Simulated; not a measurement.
# The cluster ZrTe₂+ (doublet): reading failed and doubtful runs

2 inputs were typed for the cluster ZrTe₂+ (doublet). Each is run as it stands; the log then has to tell whether the result can be used.

Program: an electronic-structure code, Gaussian basis. Level of theory: the settings change from run to run. These are calculated values, not measurements.

1 further run of the same task is left out (set aside as unsound or not needed). Runs told in other sessions of the task aren't counted.

### 1 The relaxed structure

The structure was relaxed beforehand with r2SCAN-D4 in a triple-zeta def2 set. Zr, Te take a core potential in def2 sets; no spin-orbit term is included.

3 atoms, charge 1, spin multiplicity 2.

Atoms are counted from 1 here; the program's logs count them from 0.

Bond lengths: Zr1–Te2 2.661 Å, Zr1–Te3 2.661 Å, Te2–Te3 2.773 Å. Angles: Te2–Zr1–Te3 62.8°, Zr1–Te2–Te3 58.6°, Zr1–Te3–Te2 58.6°.

Geometry (Å):

```xyz
3

Zr    1.2725    0.1862   -0.7997
Te   -1.3879    0.2000   -0.7278
Te    0.1154   -0.3862    1.5276
```

### 2 Attempt 1

Contents of in.yaml:

```yaml
crystal:
  periodic: [false, false, false]
  atoms:
    - {symbol: Zr, position_ang: [1.053729, 0.300602, -0.838951]}
    - {symbol: Te, position_ang: [-1.349613, 0.180057, -0.709306]}
    - {symbol: Te, position_ang: [0.197263, -0.370820, 1.518070]}
basis:
  gaussian: {orbitals: def2-TZVPP, nuclear_model: gaussian}
total_charge: 1
magnetization: {spin_polarized: true, initial_magnetization: 1}
hamiltonian: {xc: {name: PBE0}, dispersion: d3bjatm}
relax: {f_tol: 0.001, max_steps: 2}
output: {forces: true}
```

Run with:

```
dft run in.yaml --threads 4 --pin off --events-out ev --progress --plain --max-ram 3916MiB
```

The program printed:

```text
Functional definition: PBE0
  name "PBE0"
  cite "Adamo & Barone, J. Chem. Phys. 110, 6158 (1999) doi:10.1063/1.478522"
  cite "Perdew, Burke & Ernzerhof, Phys. Rev. Lett. 77, 3865 (1996) doi:10.1103/PhysRevLett.77.3865"
  parent pbe
  parameter a = 0.25
  parameter kappa = 0.804
  parameter beta = 0.06672455060314922
  exchange = (1 - a)*pbe_x(kappa = kappa, mu = beta*pi^2/3) + a*exact_x
  correlation = pbe_c(beta = beta)
1266 factors; their error is unknown
mean field evaluation 1: about -15855.2387 eV, gradient 3.4e1 eV
mean field evaluation 2: about -15818.7023 eV, gradient 9.4e1 eV
mean field evaluation 4: about -15857.8552 eV, gradient 2.3e1 eV
mean field evaluation 8: about -15860.7411 eV, gradient 1.0e0 eV
mean field evaluation 16: about -15861.2177 eV, gradient 4.9e-1 eV
mean field evaluation 32: about -15861.2186 eV, gradient 8.9e-5 eV
mean field -15861.21863605 eV, -582.8890337546 hartree, gradient 1.7e-6 eV, S^2 0.776276; 5 other end points of the search recorded, 0 dependent functions left out
the calculation of the forces begins
reference -15861.21866482 eV, -582.8890348121 hartree; 30, 29 occupied and 126, 127 virtual orbitals, 1266 factors
relax step   1: F+E_penalty+E_count = -15861.36152901 eV  Δ(F+E_penalty+E_count) = +0.000e0 eV  max|allowed force component| = 4.544e0 eV/Å  Δτ_max = 0.0000 Å  (196 SCF iters, accepted)
these checks for a lower state are left out or cut short: starts, cluster_reference, orbital_swaps, neighbouring_geometries, increment
1266 factors; their error is unknown
mean field evaluation 64: about -15861.5508 eV, gradient 8.0e-5 eV
mean field -15861.55079858 eV, -582.9012405027 hartree, gradient 5.9e-6 eV, S^2 0.866126; 0 other end points of the search recorded, 0 dependent functions left out
the calculation of the forces begins
reference -15861.55082685 eV, -582.9012415413 hartree; 30, 29 occupied and 126, 127 virtual orbitals, 1266 factors
relax step   2: F+E_penalty+E_count = -15861.69294422 eV  Δ(F+E_penalty+E_count) = -3.314e-1 eV  max|allowed force component| = 1.455e0 eV/Å  Δτ_max = 0.1916 Å  (98 SCF iters, accepted)
Error: geometry relaxation did not converge after 2 steps: max|allowed force component| = 1.46e0 eV/Å (threshold 1.0e-3). Raise `relax.max_steps` over both its present limit and 2, loosen `relax.f_tol`, or start from a geometry closer to equilibrium. Where this run's directory can be resumed (`checkpoint.write`), a resume goes on for up to `relax.max_steps` more
```

Run time: 27 s. Hardware: 4 threads of Arm Neoverse V1, shared host; peak memory 0.77 GiB.

What is wrong: It stopped unconverged. The relaxation is allowed too few steps for its threshold. The start was also shaken off the relaxed geometry, so there is far to go. Cure: raise relax.max_steps.

### 3 Attempt 2

Contents of in.yaml:

```yaml
crystal:
  periodic: [false, false, false]
  atoms:
    - {symbol: Zr, position_ang: [1.272451, 0.186226, -0.799718]}
    - {symbol: Te, position_ang: [-1.387861, 0.199953, -0.727838]}
    - {symbol: Te, position_ang: [0.115410, -0.386189, 1.527556]}
basis:
  gaussian: {orbitals: def2-TZVP}
total_charge: -2
magnetization: {spin_polarized: true, initial_magnetization: 0}
hamiltonian: {xc: {name: B97}}
scf: {omitted_lower_state_checks: [starts]}
output: {forces: true}
```

Same command.

The program printed, shortened:

```text
Functional definition: B97
  name "B97"
  cite "Becke, J. Chem. Phys. 107, 8554 (1997) doi:10.1063/1.475007"
[...]
      + integral(e_c_pw_opposite_spin*poly(b97_u_opposite, cos0, cos1, cos2))
[...]
1187 factors; their error is unknown
[...]
mean field -15867.43431324 eV, -583.1174556785 hartree, gradient 6.3e-9 eV, S^2 0.491175; 4 other end points of the search recorded, 0 dependent functions left out
[...]
reference -15867.43433287 eV, -583.1174563996 hartree; 31, 31 occupied and 109, 109 virtual orbitals, 1187 factors
Total energy: -15867.43433287 eV, -583.1174563996 hartree
Atom 0 at     1.272451     0.186226    -0.799718 Å, force    -0.053938    -0.007894     0.033899 eV/Å
Atom 1 at    -1.387861     0.199953    -0.727838 Å, force    -1.900842     0.755622    -2.909293 eV/Å
Atom 2 at     0.115410    -0.386189     1.527556 Å, force     1.954780    -0.747728     2.875394 eV/Å
Dipole moment:    -1.506789    -0.220526     0.946997 e Å
Checks for a lower state left out: starts
```

It took 74 s on 4 threads of Arm Neoverse V1, shared host; peak memory 0.84 GiB.

Diagnosis: It ended without an error, which proves nothing about the input. The charge is far from anything that the molecule holds. The typed spin has to follow the charge. It asks for charge -2; the species has +1. Its energy belongs to another ion. Cure: type the charge that the molecule really has.

### 4 Summary

| attempt | level | ended | cause | time |
| --- | --- | --- | --- | --- |
| 1 | PBE0/def2-TZVPP | not converged | the relaxation is allowed too few steps for its threshold | 27 s |
| 2 | B97/def2-TZVP | converged | the charge is far from anything that the molecule holds | 74 s |

In words: 1 not converged, 1 converged. The dangerous case is the input that converges on a wrong geometry, charge, spin, basis or grid: often only a look at the input shows it.

A small anion of this charge may not be bound in the gas phase; the finite basis can hold electrons that would leave.
